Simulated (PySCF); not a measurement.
**Ethane, 1,1-difluoro- (C₂H₄F₂): geometry, NMR shifts, spin-spin couplings, electronic excitations and core binding energies, part 1 of 2**

What NMR shifts, spin-spin couplings, electronic excitations and core binding energies should Ethane, 1,1-difluoro- (C₂H₄F₂) (`CC(F)F`) show?

The runs use PySCF 2.14.0, with density-fitted response routines of our own; the level of theory stands in each step. All values are computed, except where a source is named. Atoms count from 0, in the outputs and in this text.

**What was measured.**

M. E. Harding, PhD thesis, Mainz 2008 (Harding, Lenhart, Auer, Gauss, JCP 2008, 128, 244111) reports, for the gas: 19F shielding of F2, F3 306 ppm.

NIST CCCBDB Release 22 (SRD 101), experimental dipoles reports, for the gas: dipole moment 2.262 D.

The results are compared with them further down.

### Step 1. The molecule as given

8 atoms, charge 0, multiplicity 1; geometry from: MMFF94s.

Bonds of the start (Å): C0–C1 1.51, C1–F2 1.36, C1–F3 1.36, C0–H4 1.09, C0–H5 1.09, C0–H6 1.09, C1–H7 1.09.

### Step 2. Geometry optimisation at PBE0-D3(BJ)/def2-SVP

The job: settings as JSON, then the geometry in Å.

```
{"job": {"xc": "PBE0", "basis": "def2-SVP", "d3": "d3bj", "grid": 1, "kind": "geom"}, "charge": 0, "multiplicity": 1}
C     -0.761047    -0.153337     0.014305
C      0.717507     0.135230     0.072398
F      1.385454    -0.765023    -0.689600
F      0.962036     1.358035    -0.458825
H     -1.114312    -0.111276    -1.020827
H     -0.976678    -1.153446     0.400829
H     -1.323780     0.586947     0.590002
H      1.110820     0.102871     1.091719
```

Launch:

```bash
OMP_NUM_THREADS=1 python probes_run.py task.json out
```

The driver reads the jobs from task.json and runs them one after another.

Standard output:

```text
step   0  E = -277.81519231  max force = 0.015458
step   1  E = -277.81567206  max force = 0.003947
step   2  E = -277.81569917  max force = 0.000679
step   3  E = -277.81570606  max force = 0.000245
optimisation converged
```

It took 9.8 s on 1 thread, shared host.

Step by step:

| step | energy from step 0 (eV) | largest force component (eV/Å) |
| --- | --- | --- |
| 0 | 0.0000 | 0.7949 |
| 1 | -0.0131 | 0.2030 |
| 2 | -0.0138 | 0.0349 |
| 3 | -0.0140 | 0.0126 |

Distances of close pairs at the start and the end, largest changes first:

| bond | before (Å) | after (Å) | change (Å) |
| --- | --- | --- | --- |
| C1–H7 | 1.093 | 1.105 | +0.012 |
| C0–C1 | 1.508 | 1.500 | -0.007 |
| C0–H5 | 1.094 | 1.098 | +0.005 |
| C0–H4 | 1.095 | 1.099 | +0.005 |
| C0–H6 | 1.094 | 1.098 | +0.005 |
| C1–F2 | 1.355 | 1.354 | -0.002 |
| C1–F3 | 1.355 | 1.354 | -0.001 |

The final coordinates are the input of the step that follows.

| at the end point | value |
| --- | --- |
| point group (found at 0.08 Å tolerance) | Cs |
| rotational constants (GHz, main isotopes) | 9.560, 9.046, 5.216 |
| dipole moment (D) | 2.07 |

### Step 3. Shielding tensors: PBE0/pcSseg-1

The job: settings as JSON, then the geometry in Å.

```
{"job": {"kind": "nmr", "xc": "PBE0", "basis": "pcSseg-1"}, "charge": 0, "multiplicity": 1}
C     -0.756853    -0.197984     0.017270
C      0.696945     0.171129     0.054826
F      1.411570    -0.663437    -0.736338
F      0.871518     1.428835    -0.416371
H     -1.114594    -0.152870    -1.021203
H     -0.901098    -1.216507     0.402502
H     -1.340984     0.502458     0.629272
H      1.132874     0.127271     1.069551
```

Method: GIAO PBE0/pcSseg-1 NMR shielding, non-relativistic, gas phase.

Standard output:

```text
coarse grid: 6824 points
cycle   1  E = -277.8933477716  dE =  3.682e-01  |g| = 6.579e-01  |ddm| = 2.206e+00
cycle   2  E = -277.8388761378  dE =  5.447e-02  |g| = 9.140e-01  |ddm| = 7.743e-01
cycle   3  E = -277.9647602504  dE = -1.259e-01  |g| = 5.352e-02  |ddm| = 4.537e-01
cycle   4  E = -277.9652389273  dE = -4.787e-04  |g| = 2.403e-02  |ddm| = 4.522e-02
cycle   5  E = -277.9653694459  dE = -1.305e-04  |g| = 2.435e-03  |ddm| = 1.746e-02
cycle   6  E = -277.9653706192  dE = -1.173e-06  |g| = 4.490e-04  |ddm| = 1.690e-03
final grid: 67112 points
cycle   7  E = -278.0011329362  dE = -2.388e-05  |g| = 6.011e-03  |ddm| = 1.426e-02
cycle   8  E = -278.0011286496  dE =  4.287e-06  |g| = 8.000e-03  |ddm| = 8.266e-03
cycle   9  E = -278.0011406940  dE = -1.204e-05  |g| = 6.671e-04  |ddm| = 4.308e-03
cycle  10  E = -278.0011407677  dE = -7.377e-08  |g| = 1.549e-04  |ddm| = 5.074e-04
cycle  11  E = -278.0011407716  dE = -3.820e-09  |g| = 2.575e-05  |ddm| = 9.165e-05
cycle  12  E = -278.0011407717  dE = -1.224e-10  |g| = 9.947e-06  |ddm| = 2.131e-05
converged SCF energy = -278.0011407717

GIAO shielding tensors (ppm)
atom      isotropic    diamagn.    paramagn.     s11        s22        s33       span
  0 C      161.858     250.648     -88.789    145.026    154.808    185.742     40.716
  1 C       66.975     238.294    -171.319     45.378     68.728     86.819     41.441
  2 F      303.155     472.839    -169.683    204.058    331.346    374.062    170.004
  3 F      302.909     472.846    -169.936    202.310    331.154    375.264    172.954
  4 H       29.600      29.113       0.487     26.762     27.812     34.226      7.464
  5 H       29.965      29.289       0.675     26.571     27.761     35.562      8.991
  6 H       29.969      29.293       0.676     26.532     27.813     35.563      9.031
  7 H       25.429      27.900      -2.471     23.214     24.101     28.973      5.759
```

Wall time 9.1 s (1 thread, shared host).

The references, computed at this level on geometries of the same kind, shield at (ppm): 1H TMS 31.27, 13C TMS 184.4, 19F CFCl3 177.2. Their shielding less the atom's gives the shift. The references are single molecules in the gas phase, so shifts against H2O, NH3, PH3, H3PO4 or CFCl3 are not on the usual liquid scales and can be off by tens of ppm. Atoms listed in one row are averaged.

| atoms | environment | σ (ppm) | δ (ppm) | δ scaled to CDCl3 | measured |
| --- | --- | --- | --- | --- | --- |
| C1 | sp3 CH bonded to 2 F | 67.0 | 117.4 | 113.5 | – |
| C0 | methyl carbon | 161.9 | 22.5 | 21.4 | – |
| H7 | hydrogen on an sp3 CH bonded to 2 F | 25.43 | 5.84 | 5.75 | – |
| H4, H5, H6 | hydrogen on a methyl carbon | 29.84 | 1.42 | 1.56 | – |
| F2, F3 | fluorine of a CF2 group | 303.0 | -125.8 | – | 306.0 (σ) |

The scaled column applies a straight-line fit of computed shieldings to shifts measured in CDCl3, and one for carbons that bear F (root-mean-square error 0.21 ppm for H, 2.0 ppm for C).

Measured values: gas, 300 K; M. E. Harding, PhD thesis, Mainz 2008 (Harding, Lenhart, Auer, Gauss, JCP 2008, 128, 244111). (σ) marks an absolute shielding.

Charges from the same density, by scheme (e):

| atoms | Mulliken | IAO | Hirshfeld | ESP fit |
| --- | --- | --- | --- | --- |
| C0 | -0.33 | -0.45 | -0.13 | -0.48 |
| C1 | 0.45 | 0.46 | 0.15 | 0.58 |
| F2, F3 | -0.30 | -0.31 | -0.11 | -0.27 |

Mayer bond orders: C0–C1 1.04, C1–F2 0.96, C1–F3 0.96.

Orbitals, density, ELF and potential are computed afterwards from the orbital file.

Frontier orbitals at PBE0/pcSseg-1, with the share of their density that lies nearest to each atom:

| orbital | energy (eV) | lies on |
| --- | --- | --- |
| HOMO | -9.58 | F2, F3 about 23 % each; H7 19 %; C0, C1 about 14 % each |
| LUMO | 1.64 | H5, H7 about 25 % each; H6 22 %; C0, C1 about 7 % each |

ELF in a plane through or near 2 of the atoms.

Ten even steps from '0' (0.00) to '9' (0.97):
```
0000000000000000000000000000
0000000000000000000000000000
0000000000000000000000000000
0000000001100000000000000000
0000002245542000144310000000
0000024567764000589853000000
0000136788873002899987200000
0000146788763014899986200000
0000012346754565789854100000
0000000023143893635421000000
0000000023241993414421000000
0000012346754565689854100000
0000136788762014899986200000
0000136788873002899986200000
0000024567764100488742000000
0000002245542000133210000000
0000000001100000000000000000
0000000000000000000000000000
0000000000000000000000000000
0000000000000000000000000000
```
The map spans 7.6 Å across and 7.4 Å up, centred on the molecule. Atoms in the plane (x, y in Å): C0 (0.8, 0.0), C1 (-0.7, 0.0).

log10 of the density (e/Å³) in the same plane.

Ten even steps from '0' (-4.0) to '9' (2.0):
```
0000000000000000000000000000
0000000000000000000000000000
0000000111111000000000000000
0000012333333211222111000000
0001234445544333333322210000
0001344556655433444433211000
0012345667765545555544321100
0012345677766555666554322100
0012345566766666666654332100
0002334556797777976654332100
0001334556797777976654432100
0012345566766666666654332100
0012345667766555666544322100
0002345667765544555544321100
0001344556655433444433211000
0001234445544333333322110000
0000012333333211222111000000
0000000111111000000000000000
0000000000000000000000000000
0000000000000000000000000000
```
The map spans 7.6 Å across and 7.4 Å up, centred on the molecule. Atoms in the plane (x, y in Å): C0 (0.8, 0.0), C1 (-0.7, 0.0).

On the surface of density 0.002 e/bohr³ the electrostatic potential runs, from the 1st to the 99th percentile, from -0.95 V near F3 to 1.18 V near H7.

### Step 4. J couplings: B3LYP/pcJ-1

Same as in step 3 but for these lines:

```diff
@@ -1,2 +1,2 @@
-{"job": {"kind": "nmr", "xc": "PBE0", "basis": "pcSseg-1"}, "charge": 0, "multiplicity": 1}
+{"job": {"kind": "j", "xc": "B3LYP", "basis": "pcJ-1"}, "charge": 0, "multiplicity": 1}
 C     -0.756853    -0.197984     0.017270
```

Level: B3LYP/pcJ-1 indirect spin-spin coupling, non-relativistic, gas phase.

Standard output:

```text
coarse grid: 6824 points
cycle   1  E = -278.2036847342  dE =  3.350e-01  |g| = 7.084e-01  |ddm| = 2.039e+00
cycle   2  E = -278.1213473149  dE =  8.234e-02  |g| = 1.054e+00  |ddm| = 8.721e-01
cycle   3  E = -278.2827414656  dE = -1.614e-01  |g| = 6.679e-02  |ddm| = 5.216e-01
cycle   4  E = -278.2834184868  dE = -6.770e-04  |g| = 3.456e-02  |ddm| = 5.680e-02
cycle   5  E = -278.2836791481  dE = -2.607e-04  |g| = 3.124e-03  |ddm| = 2.248e-02
cycle   6  E = -278.2836808436  dE = -1.696e-06  |g| = 7.128e-04  |ddm| = 2.099e-03
final grid: 67112 points
cycle   7  E = -278.3188483318  dE = -1.081e-04  |g| = 5.997e-03  |ddm| = 1.109e-02
cycle   8  E = -278.3188422985  dE =  6.033e-06  |g| = 8.567e-03  |ddm| = 7.460e-03
cycle   9  E = -278.3188543043  dE = -1.201e-05  |g| = 5.083e-04  |ddm| = 4.331e-03
cycle  10  E = -278.3188543227  dE = -1.846e-08  |g| = 3.544e-04  |ddm| = 4.843e-04
cycle  11  E = -278.3188543481  dE = -2.539e-08  |g| = 1.910e-05  |ddm| = 2.077e-04
cycle  12  E = -278.3188543482  dE = -5.133e-11  |g| = 9.641e-06  |ddm| = 1.796e-05
converged SCF energy = -278.3188543482

Indirect spin-spin couplings (Hz)
  i      j    bonds     total        FC       PSO       DSO        SD
  0 C    1 C    1     49.603    49.665    -1.419     0.274     1.082
  0 C    2 F    2     23.589    26.890    -3.908    -0.115     0.723
  0 C    3 F    2     23.629    26.923    -3.910    -0.114     0.730
  0 C    4 H    1    136.013   134.117     1.007     0.725     0.164
  0 C    5 H    1    134.334   132.357     1.135     0.682     0.160
  0 C    6 H    1    134.322   132.347     1.131     0.684     0.160
  0 C    7 H    2      7.653     7.783     0.042    -0.205     0.033
  1 C    2 F    1   -299.475  -301.661   -12.501     0.957    13.729
  1 C    3 F    1   -299.568  -301.846   -12.432     0.958    13.752
  1 C    4 H    2     -8.764    -8.751    -0.111     0.023     0.074
  1 C    5 H    2     -1.074    -1.082    -0.125     0.037     0.096
  1 C    6 H    2     -1.366    -1.384    -0.119     0.038     0.099
  1 C    7 H    1    184.502   183.829    -0.952     1.403     0.223
  2 F    3 F    2    250.316    46.737   120.450    -0.813    83.942
  2 F    4 H    3     13.282    13.884     0.037    -0.234    -0.405
  2 F    5 H    3      1.598     0.728     1.484    -0.353    -0.260
  2 F    6 H    3     45.800    47.534     0.642    -2.256    -0.120
  2 F    7 H    2     64.095    67.064     1.659    -1.119    -3.509
  3 F    4 H    3     11.790    12.328     0.118    -0.286    -0.370
  3 F    5 H    3     46.419    48.154     0.631    -2.252    -0.114
  3 F    6 H    3      2.463     1.622     1.427    -0.297    -0.290
  3 F    7 H    2     64.054    67.033     1.651    -1.124    -3.506
  4 H    5 H    2    -14.031   -14.378     2.588    -2.463     0.221
  4 H    6 H    2    -14.061   -14.406     2.587    -2.462     0.220
  4 H    7 H    3     11.617    11.753     2.847    -2.993     0.010
  5 H    6 H    2    -14.429   -14.779     2.696    -2.571     0.225
  5 H    7 H    3      2.056     2.020     0.368    -0.430     0.098
  6 H    7 H    3      1.772     1.746     0.429    -0.494     0.090
```

It took 20 s on 1 thread, shared host.

A choice of the couplings up to four bonds, sorted by the number of bonds, with means over like pairs; isotopes 13C, 19F, 1H:

| pair | bonds | J (Hz) | Fermi contact (Hz) | measured size |
| --- | --- | --- | --- | --- |
| C1–F2 | 1 | -299.5 | -301.8 | 233.5 |
| C1–H7 | 1 | 184.5 | 183.8 | 187.9 |
| C0–H4 | 1 | 134.9 | 132.9 | 127.9 |
| C0–C1 | 1 | 49.6 | 49.7 | – |
| F2–F3 | 2 | 250.3 | 46.7 | – |
| F2–H7 | 2 | 64.1 | 67.0 | – |
| C0–F2 | 2 | 23.6 | 26.9 | 22.5 |
| H4–H5 | 2 | -14.2 | -14.5 | – |
| C0–H7 | 2 | 7.7 | 7.8 | – |
| C1–H4 | 2 | -3.7 | -3.7 | – |
| F2–H4 | 3 | 20.2 | 20.7 | – |
| H4–H7 | 3 | 5.1 | 5.2 | 4.5 |

Measured values: solution; Gryff-Keller and Szczecinski, RSC Adv. 2016, 6, 82783; solution (compiled); Pretsch, Buehlmann, Badertscher, Structure Determination of Organic Compounds, 4th ed., Springer 2009.

Joined with the shifts from before (PBE0/pcSseg-1, scaled to CDCl3), the couplings predict the line list below for 600 MHz. H–H couplings in it are scaled by factors fitted to measured ones, so they differ from the table.

1H NMR δ 5.75 (tq, J = 64.1, 4.7 Hz, 1H), 1.56 (td, J = 20.2, 4.7 Hz, 3H).

### Step 5. Ultraviolet spectrum: wB97X-D/def2-SVPD

Same as in step 4 but for these lines:

```diff
@@ -1,2 +1,2 @@
-{"job": {"kind": "j", "xc": "B3LYP", "basis": "pcJ-1"}, "charge": 0, "multiplicity": 1}
+{"job": {"kind": "uv", "xc": "wB97X-D", "basis": "def2-SVPD", "ip": true}, "charge": 0, "multiplicity": 1}
 C     -0.756853    -0.197984     0.017270
```

Level: TDDFT wB97X-D/def2-SVPD, vertical, gas phase, core orbitals frozen in the response.

Standard output:

```text
coarse grid: 6824 points
cycle   1  E = -277.9191976568  dE =  3.991e-01  |g| = 6.690e-01  |ddm| = 3.028e+00
cycle   2  E = -277.9152076549  dE =  3.990e-03  |g| = 7.458e-01  |ddm| = 1.084e+00
cycle   3  E = -278.0019279532  dE = -8.672e-02  |g| = 4.575e-02  |ddm| = 5.394e-01
cycle   4  E = -278.0022881262  dE = -3.602e-04  |g| = 1.567e-02  |ddm| = 6.243e-02
cycle   5  E = -278.0023466075  dE = -5.848e-05  |g| = 2.895e-03  |ddm| = 2.367e-02
cycle   6  E = -278.0023488786  dE = -2.271e-06  |g| = 5.389e-04  |ddm| = 5.284e-03
final grid: 67112 points
cycle   7  E = -278.0384861344  dE = -9.081e-05  |g| = 6.543e-03  |ddm| = 9.555e-02
cycle   8  E = -278.0384869946  dE = -8.602e-07  |g| = 7.131e-03  |ddm| = 1.493e-02
cycle   9  E = -278.0384944907  dE = -7.496e-06  |g| = 4.036e-04  |ddm| = 4.205e-03
cycle  10  E = -278.0384945369  dE = -4.628e-08  |g| = 2.575e-04  |ddm| = 1.459e-03
cycle  11  E = -278.0384945517  dE = -1.476e-08  |g| = 2.878e-05  |ddm| = 3.861e-04
cycle  12  E = -278.0384945521  dE = -3.442e-10  |g| = 7.326e-06  |ddm| = 8.322e-05
converged SCF energy = -278.0384945521

Static polarisability (au): isotropic 28.956, principal 27.948 28.864 30.057

Singlet excitations
state   eV       nm        f      main configurations
  1   9.6583    128.4   0.01840   H->L 0.86, H->L+1 0.11
  2  10.5773    117.2   0.11932   H->L+1 0.82, H->L 0.11
  3  10.7290    115.6   0.00002   H->L+3 0.66, H->L+4 0.16
  4  11.0516    112.2   0.04477   H-1->L 0.88
  5  11.1073    111.6   0.04689   H-2->L 0.74, H->L+2 0.14
  6  11.2426    110.3   0.13393   H->L+2 0.68, H-2->L 0.16, H->L+5 0.09
  7  11.5869    107.0   0.00156   H->L+4 0.66, H->L+3 0.15, H-3->L 0.10
  8  11.6769    106.2   0.12434   H-3->L 0.41, H-1->L+1 0.36
  9  11.7648    105.4   0.01590   H->L+5 0.34, H-4->L 0.33, H-2->L+1 0.17
 10  11.8207    104.9   0.04861   H->L+5 0.46, H-2->L+1 0.21, H-4->L 0.15

Triplet excitations (Tamm-Dancoff, eV): 9.3903 10.2978 10.3278 10.7462
Vertical ionisation energy (delta-SCF) = 12.4675 eV
```

It took 27 s on 1 thread, shared host.

The orbitals next to the gap, with their largest atomic shares:

| orbital | eV | atoms |
| --- | --- | --- |
| HOMO−3 | -13.82 | F2 39 %, F3 38 %, C0 10 % |
| HOMO−2 | -13.25 | C0 33 %, F3 13 %, F2 13 % |
| HOMO−1 | -13.16 | F3 27 %, F2 27 %, C0 24 % |
| HOMO | -11.71 | F2 23 %, F3 23 %, C1 22 % |
| LUMO | 2.41 | C0 29 %, C1 23 %, H5 11 % |
| LUMO+1 | 3.19 | H7 20 %, H4 16 %, C0 14 % |
| LUMO+2 | 4.07 | F2 29 %, F3 29 %, H7 15 % |

With each of the 10 states as a Gaussian band of 0.4 eV half-width at 1/e, the curve within the window shown has maxima at 127 nm (ε 780), 109 nm (ε 11,000) L/(mol cm). Beyond the last state computed it falls off for lack of states. The curve at chosen wavelengths:

(nm, ε (L/mol/cm)): (102, 2942), (103, 4821), (105, 8482), (106, 9616), (107, 10275), (109, 10858), (110, 10801), (112, 9609), (113, 8689), (114, 7832), (116, 6539), (117, 5901), (118, 5119), (120, 3228), (121, 2344), (122, 1644), (124, 901), (125, 789), (126, 767), (128, 771), (129, 734), (131, 560), (132, 447), (133, 337), (135, 162), (136, 104)

Leading natural transition orbitals of singlet state 6: the hole lies on F2, F3 about 23 % each; H7 18 %; C0, C1 about 14 % each; the particle on H7 30 %; F2, F3 about 23 % each; C1 8 %.

Leading natural transition orbitals of singlet state 1: the hole lies on F2, F3 about 22 % each; H7 21 %; C0, C1 about 15 % each; the particle on H7 36 %; H5, H6 about 13 % each; F2, F3 about 12 % each.

Further results of this job:

| property | computed | measured |
| --- | --- | --- |
| dipole moment (D) | 2.27 | 2.26 |
| polarisability (Å³) | 4.29 | – |
| HOMO–LUMO gap (eV) | 14.11 | – |
| −ε(HOMO) (eV) | 11.71 | – |

Measured: gas; NIST CCCBDB Release 22 (SRD 101), experimental dipoles.

### Step 6. Nuclear shieldings: WP04/pcSseg-2

Same as in step 5 but for these lines:

```diff
@@ -1,2 +1,2 @@
-{"job": {"kind": "uv", "xc": "wB97X-D", "basis": "def2-SVPD", "ip": true}, "charge": 0, "multiplicity": 1}
+{"job": {"kind": "nmr", "xc": "WP04", "basis": "pcSseg-2", "pop": false}, "charge": 0, "multiplicity": 1}
 C     -0.756853    -0.197984     0.017270
```

Level: GIAO WP04/pcSseg-2 NMR shielding, non-relativistic, gas phase.

Standard output:

```text
coarse grid: 6824 points
cycle   1  E = -283.6706064842  dE =  3.640e-01  |g| = 1.079e+00  |ddm| = 1.674e+00
cycle   2  E = -283.4159919880  dE =  2.546e-01  |g| = 1.698e+00  |ddm| = 1.153e+00
cycle   3  E = -283.8363322232  dE = -4.203e-01  |g| = 1.342e-01  |ddm| = 7.750e-01
cycle   4  E = -283.8395949138  dE = -3.263e-03  |g| = 5.071e-02  |ddm| = 9.747e-02
cycle   5  E = -283.8401966169  dE = -6.017e-04  |g| = 6.436e-03  |ddm| = 3.236e-02
cycle   6  E = -283.8402042581  dE = -7.641e-06  |g| = 2.129e-03  |ddm| = 4.945e-03
final grid: 67112 points
cycle   7  E = -283.8367908174  dE = -1.146e-04  |g| = 8.313e-03  |ddm| = 3.509e-02
cycle   8  E = -283.8367772864  dE =  1.353e-05  |g| = 1.231e-02  |ddm| = 9.204e-03
cycle   9  E = -283.8368034358  dE = -2.615e-05  |g| = 9.975e-04  |ddm| = 5.277e-03
cycle  10  E = -283.8368035614  dE = -1.256e-07  |g| = 4.627e-04  |ddm| = 6.882e-04
cycle  11  E = -283.8368036028  dE = -4.141e-08  |g| = 5.024e-05  |ddm| = 2.569e-04
cycle  12  E = -283.8368036032  dE = -4.185e-10  |g| = 1.677e-05  |ddm| = 3.558e-05
converged SCF energy = -283.8368036032

GIAO shielding tensors (ppm)
atom      isotropic    diamagn.    paramagn.     s11        s22        s33       span
  0 C      149.004     243.730     -94.726    133.589    141.799    171.623     38.034
  1 C       46.843     236.586    -189.743     23.097     50.373     67.060     43.963
  2 F      303.860     471.423    -167.562    195.982    345.724    369.875    173.893
  3 F      303.612     471.430    -167.819    194.475    345.668    370.692    176.216
  4 H       30.004      29.787       0.217     27.356     28.579     34.076      6.719
  5 H       30.238      29.924       0.315     27.106     28.290     35.319      8.213
  6 H       30.243      29.922       0.321     27.078     28.336     35.314      8.235
  7 H       25.777      28.511      -2.734     23.870     24.821     28.640      4.770
```

Wall time 18 s (1 thread, shared host).

This run: δ C1 125.3, C0 23.1, F2 -126.4, H7 5.83, H4 1.45 ppm (means over like atoms).

(Continued in part 2 of 2.)
